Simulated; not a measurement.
# CH₂ (singlet): inputs that go wrong at scale of all distances = 1.783

3 inputs are run for CH₂ (singlet) as typed; the log has to tell whether the result can be used and what must change.

The runs use an electronic-structure code, Gaussian basis; the settings change from run to run.

14 further runs of the same task are left out: 9 that didn't finish, 5 set aside as unsound or not needed.

### Step 1. The geometry

The geometry derives from a PBE0/def2-TZVP stationary point (not a proven minimum). All distances are scaled together.

3 atoms, charge 0, spin multiplicity 1.

Atoms are counted from 1 here; the program's logs count them from 0.

No contacts short enough for the rule that draws bonds.

As a file:

```xyz
3

C     0.0000   -0.1802    0.0000
H     0.0000    1.0736   -1.5371
H     0.0000    1.0736    1.5371
```

### Step 2. Try 1

Contents of in.yaml:

```yaml
crystal:
  periodic: [false, false, false]
  atoms:
    - {symbol: C, position_ang: [0.000000, -0.180194, 0.000000]}
    - {symbol: H, position_ang: [0.000000, 1.073601, -1.537112]}
    - {symbol: H, position_ang: [0.000000, 1.073601, 1.537112]}
basis:
  gaussian: {orbitals: cc-pVDZ}
correlation: {active_space: {window: {electrons: 2, orbitals: 2}, states: [{multiplicity: 1, weights: [1, 1, 1, 1, 1, 1, 1, 1, 1, 1, 1, 1, 1, 1, 1, 1, 1, 1, 1, 1, 1, 1, 1, 1, 1, 1, 1, 1, 1, 1]}]}}
scf: {lower_state_search: off}
```

Started as:

```bash
$ dft run in.yaml --threads 1 --pin off --events-out ev --progress --plain --max-ram 2393MiB
```

Standard output:

```text
Functional definition: HF
  name "HF"
  cite "Fock, Z. Phys. 61, 126 (1930) doi:10.1007/BF01340294"
  parent pbe
  exchange = exact_x
  correlation = 0
these checks for a lower state are left out or cut short: stability, starts, cluster_reference, orbital_swaps, neighbouring_geometries, increment
413 factors; integrals over basis functions are off by at most 7.3e-8 eV
mean field evaluation 1: about -1049.0073 eV, gradient 1.8e1 eV
mean field evaluation 2: about -1049.0081 eV, gradient 1.8e1 eV
mean field evaluation 4: about -1050.7807 eV, gradient 2.0e0 eV
mean field evaluation 8: about -1050.8092 eV, gradient 2.2e-3 eV
mean field -1050.80919483 eV, -38.6165256460 hartree, gradient 5.8e-6 eV, S^2 0.000000; 0 other end points of the search recorded, 0 dependent functions left out
reference -1050.80919483 eV, -38.6165256460 hartree; 4, 4 occupied and 20, 20 virtual orbitals, 413 factors
Error: 30 states are sought, and the space of determinants holds 3 states of this symmetry and spin
```

It took 0.09 s on 1 thread of Arm Neoverse V2, shared host.

What is wrong: The run stopped with an error. The list of states asked for (weights, spin or count) can't be met. To mend it, mend what the message names.

### Step 3. Try 2

Contents of in.yaml:

```yaml
crystal:
  periodic: [false, false, false]
  atoms:
    - {symbol: C, position_ang: [0.000000, -0.180194, 0.000000]}
    - {symbol: H, position_ang: [0.000000, 1.073601, -1.537112]}
    - {symbol: H, position_ang: [0.000000, 1.073601, 1.537112]}
basis:
  gaussian: {orbitals: aug-cc-pVDZ}
magnetization: {spin_polarized: false, initial_magnetization: 8}
hamiltonian: {xc: hf}
output: {orbitals: {seedname: orbitals}}
```

The command is unchanged.

Standard output:

```text
Functional definition: HF
  name "HF"
  cite "Fock, Z. Phys. 61, 126 (1930) doi:10.1007/BF01340294"
  parent pbe
  exchange = exact_x
  correlation = 0
422 factors; their error is unknown
mean field evaluation 1: about -754.3586 eV, gradient 1.5e1 eV
mean field evaluation 2: about -756.6638 eV, gradient 4.0e0 eV
mean field evaluation 4: about -756.8111 eV, gradient 6.0e-1 eV
mean field evaluation 8: about -756.8826 eV, gradient 1.6e-1 eV
mean field evaluation 16: about -707.1070 eV, gradient 5.8e1 eV
mean field evaluation 32: about -756.6175 eV, gradient 1.8e0 eV
mean field evaluation 64: about -756.8742 eV, gradient 5.9e-1 eV
mean field evaluation 96: about -756.8141 eV, gradient 2.4e0 eV
mean field -756.88276463 eV, -27.8149285666 hartree, gradient 2.1e-5 eV, S^2 20.000000; 2 other end points of the search recorded, 0 dependent functions left out
reference -756.88276463 eV, -27.8149285666 hartree; 8, 0 occupied and 33, 41 virtual orbitals, 422 factors
Total energy: -756.88276463 eV, -27.8149285666 hartree
```

Wall time 0.18 s (1 thread of Arm Neoverse V2, shared host).

What is wrong: The run converged, which proves nothing about the input. Far too many unpaired electrons are asked for. Its energy belongs to the state of multiplicity 9, not to the singlet that was meant. Fix: set initial_magnetization to that of the wanted state.

### Step 4. Try 3

Contents of in.yaml:

```yaml
crystal:
  periodic: [false, false, false]
  atoms:
    - {symbol: C, position_ang: [0.000000, -0.180194, 0.000000]}
    - {symbol: H, position_ang: [0.000000, 1.073601, -1.537112]}
    - {symbol: H, position_ang: [0.000000, 1.073601, 1.537112]}
basis:
  gaussian: {orbitals: cc-pVDZ}
correlation: {method: sc_nevpt2, electrons: valence, active_space: {window: {electrons: 2, orbitals: 2}, places: [1, 2]}}
```

Same command.

Standard output:

```text
Error: invalid value for `correlation.active_space`: name one of window, places and ras
```

Run time: 0.03 s. Hardware: 1 thread of Arm Neoverse V2, shared host.

Diagnosis: The run was refused. The active space is defined twice. Cure: keep one definition.

### Step 5. How the runs ended

| try | level | ended | cause | time |
| --- | --- | --- | --- | --- |
| 1 | CASSCF(2,2)/cc-pVDZ | stopped by an error | the list of states asked for (weights, spin or count) can't be met | 0.09 s |
| 2 | HF/aug-cc-pVDZ | converged | far too many unpaired electrons are asked for | 0.18 s |
| 3 | NEVPT2(2,2)/cc-pVDZ | refused | the active space is defined twice | 0.03 s |

1 stopped by an error, 1 converged, 1 refused. The input that converges on a wrong geometry or spin is the dangerous one: no error points at it, so geometry and ⟨S²⟩ have to be checked.
